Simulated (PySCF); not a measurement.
Isomerisation enthalpies of C5H12O

**The experiment to reproduce.**

CRC Handbook of Chemistry and Physics lists, for the gas at 298.15 K: enthalpy of formation of `CCC(C)(C)O` (tert-pentyl-alcohol) -329.3 kJ/mol; enthalpy of formation of `CC(C)CCO` (3-methyl-1-butanol) -300.7 kJ/mol; enthalpy of formation of `CCCCCO` -294.6 kJ/mol; enthalpy of formation of `COC(C)(C)C` -283.7 kJ/mol; enthalpy of formation of `CCCOCC` (ethyl propyl ether) -272 kJ/mol; enthalpy of formation of `CCCCOC` (n-BuOMe) -258.1 kJ/mol.

The results are set against them at the end.

Differences of these values give the isomerisation enthalpies. Geometries: PBE0-D3(BJ)/def2-SVP; runs in PySCF, gas phase, with a dispersion term only where the level names one. Total electronic energies (Eh):

| SMILES | PBE0-D3(BJ)/def2-SVP |
| --- | --- |
| CCC(C)(C)O | -272.47655 |
| CC(C)CCO | -272.46653 |
| CCCCCO | -272.46590 |
| COC(C)(C)C | -272.45970 |
| CCCOCC | -272.45904 |
| CCCCOC | -272.45409 |

Zero-point and thermal terms are left out, so the computed numbers are electronic energies.

## Comparison

Relative to `CCC(C)(C)O`, the lowest by measurement, in kJ/mol (measured: enthalpies at 298.15 K; computed: electronic energies):

| SMILES | measured | PBE0-D3(BJ)/def2-SVP |
| --- | --- | --- |
| CCC(C)(C)O | 0.0 | 0.0 |
| CC(C)CCO | 28.6 | 26.3 |
| CCCCCO | 34.7 | 28.0 |
| COC(C)(C)C | 45.6 | 44.2 |
| CCCOCC | 57.3 | 46.0 |
| CCCCOC | 71.2 | 59.0 |

Measured values: -329.3 kJ/mol (298.15 K; CRC Handbook of Chemistry and Physics) for the first row; the others come from the same table. Mean unsigned miss over the other isomers: PBE0-D3(BJ)/def2-SVP 6.8 kJ/mol. One conformer stands for `CCC(C)(C)O`, `CC(C)CCO`, `CCCCCO`, `CCCOCC` and `CCCCOC`, not necessarily the lowest, while the measurement averages over conformers. Where a level misses, the cause wasn't examined.

The values belong to the conformer `[CH3:1][CH2:2][CH2:3][CH2:4][CH2:5][OH:6]`: C1–C2–C3–C4 180°, C2–C3–C4–C5 -179°, C3–C4–C5–O6 -177°, H–O6–C5–C4 -60°.

Cost: 6 timed runs behind this (PBE0-D3(BJ)/def2-SVP geometry optimisation; inputs of 18 atoms) needed 34 s to 2 min of wall time each (median 84 s), on one thread of Arm Neoverse N1 or Arm Neoverse V2 (where recorded). Some hosts were shared with other jobs, which can slow a run.
